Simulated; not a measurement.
With plane-wave PAW PBE+D3(BJ), Ge in the diamond structure (Fd-3m) relaxes to a = 5.700 Å. Ge has 4 nearest neighbours from 2.47 Å (tetrahedral).

Electronic character: no gap, with almost no states at the Fermi level (zero-gap or semimetallic). HSE06 on the same cell gives 0.64 eV (a hybrid on a coarse mesh can open a false gap in a semimetal).

An equation-of-state fit gives a bulk modulus of 62.4 GPa.

Measured, for comparison: gap (eV) 0.79 [static lattice; as given in Anna Miglio, Véronique Brousseau-Couture, Emile Godbout et al., npj Computational Materials (2020), arXiv:2011.12765] against 0.00 (no spin–orbit coupling); a (Å) 5.644 [static lattice; 0 K; as given in Daniel Mejia-Rodriguez, S. B. Trickey, Physical review. B. (2018), arXiv:1807.09216] against 5.700; B₀ (GPa) 77.3 [static lattice; 0 K; as given in arXiv:2110.11888] against 62.4. The calculation is for a static lattice.

The PBE+D3(BJ) relaxation kept the symmetry of its start. Spin–orbit coupling is left out wherever it is not named.

Potentials: the later of the program's two PAW sets.
